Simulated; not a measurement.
Mg$_{2}$Si (fluorite or antifluorite type, Fm-3m) is relaxed with DFT-PBEsol with PAW potentials. What lattice parameters of the conventional cell result?

a = 6.326 Å.

Is it a metal or does it have a gap at this level?

A gap of 0.11 eV, indirect.

Measured, for comparison: gap (eV) 0.77 [indirect, Γ–X; temperature not stated; as given in Byungki Ryu, Sungjin Park, Eun-Ae Choi et al., Journal of the Korean Physical Society (2019), arXiv:1905.06140] against 0.11. The calculation is for a static lattice.

Symmetry was held in the PBEsol relaxation.

Potentials: the later of the program's two PAW sets.
